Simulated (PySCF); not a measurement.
# C2H4 (ethylene) at B3LYP/STO-3G

Aim: the vertical ionisation energy of C2H4 (ethylene) at B3LYP/STO-3G, from 2 runs. Input form: a Python script.

The results are computed with PySCF 2.14.0.

4 further runs of the same task are left out: 4 set aside as unsound or not needed.

**What was measured.**

NIST CCCBDB quotes, for the gas: vertical ionisation energy 10.68 eV.

The results are compared with them further down.

**1. Starting point**

C2H4 has 6 atoms, charge 0, and is taken as a singlet. SMILES: `C=C`. Geometry: relaxed at PBE0-D4/def2-TZVP.

Bond lengths: C1–C2 1.323 Å, C1–H3 1.085 Å, C1–H4 1.085 Å, C2–H5 1.085 Å, C2–H6 1.085 Å. Angles: C1–C2–H5 121.7°, C1–C2–H6 121.7°, C2–C1–H3 121.7°, C2–C1–H4 121.7°, H5–C2–H6 116.7°, H3–C1–H4 116.7°.

**2. The energy at B3LYP/STO-3G**

calc.py reads:

```python
# C=C
from pyscf import gto, dft

system = gto.M(
    atom='''
C     -0.165238    -1.209311    -0.269891
C      0.165332     1.209311     0.269872
H      0.060433    -2.669692     1.150730
H     -0.675464    -1.831334    -2.155233
H     -0.060641     2.669692    -1.150673
H      0.675596     1.831315     2.155195
''',
    verbose=3,
    unit='bohr',
    basis='sto-3g',
    spin=0,
    max_memory=1860,
)

ks = dft.RKS(system, xc='b3lyp')
ks.grids.level = 5
ks.conv_tol = 1e-10
ks.kernel()
if not ks.converged:
    ks = ks.newton().run(ks.mo_coeff, ks.mo_occ)

etot = ks.e_tot
print('E(%s) = %.9f' % ('B3LYP', etot))
```

Run with:

```sh
$ OMP_NUM_THREADS=1 python calc.py
```

Standard output:

```text
converged SCF energy = -77.6217959718641
E(B3LYP) = -77.621795972
```

It took 2.2 s on 1 thread of Arm Neoverse V1, shared host; peak memory 0.18 GiB.

**3. The doublet cation**

calc.py reads:

```python
from pyscf import gto, dft

mol = gto.M(
    atom='''
C       -0.087440      -0.639940      -0.142820
C        0.087490       0.639940       0.142810
H        0.031980      -1.412740       0.608940
H       -0.357440      -0.969100      -1.140500
H       -0.032090       1.412740      -0.608910
H        0.357510       0.969090       1.140480
''',
    max_memory=1860,
    charge=1,
    basis='sto-3g',
    verbose=3,
    spin=1,
)

calc0 = dft.UKS(mol)
calc0.xc = 'b3lyp'
calc0.conv_tol = 1e-10
calc0.grids.level = 5
calc0.kernel()
if not calc0.converged:
    calc0 = calc0.newton().run(calc0.mo_coeff, calc0.mo_occ)

etot = calc0.e_tot
print('E(%s) = %.9f' % ('B3LYP', etot))
```

Run with:

```sh
$ OMP_NUM_THREADS=1 python calc.py
```

Standard output:

```text
WARN: HOMO -0.257843584663779 >= LUMO -0.257843584663778

converged SCF energy = -77.2636035622715  <S^2> = 0.75144902  2S+1 = 2.0014485
E(B3LYP) = -77.263603562
```

It took 3.3 s on 1 thread of Arm Neoverse V1, shared host; peak memory 0.18 GiB.

**4. Results**

Level: B3LYP/STO-3G.

| quantity | value |
| --- | --- |
| singlet C2H4: total energy | -77.62180 Eh |
| singlet C2H4: dipole moment | 0.00 D |
| singlet C2H4: HOMO energy | -5.95 eV |
| singlet C2H4: LUMO energy | 3.24 eV |
| singlet C2H4: HOMO–LUMO gap | 9.19 eV |
| doublet cation: total energy | -77.26360 Eh |
| doublet cation: HOMO energy (highest over α and β) | -17.60 eV |
| doublet cation: LUMO energy (lowest over α and β) | -13.46 eV |
| doublet cation: ⟨S²⟩ | 0.751 |
| vertical ionisation energy (to the doublet cation) | 9.747 eV |

In words: Removing an electron at fixed nuclei costs 9.75 eV (225 kcal/mol). −ε(HOMO) before ionisation, 5.95 eV, is 3.79 eV below this ionisation energy. The measured vertical value is 10.68 eV (NIST CCCBDB): this level is 0.93 eV (9 %) too low. In a minimal basis such a difference can be off by several eV, whatever the method. Mulliken charges (doublet cation) run from +0.05 on C1 to +0.22 on H3.
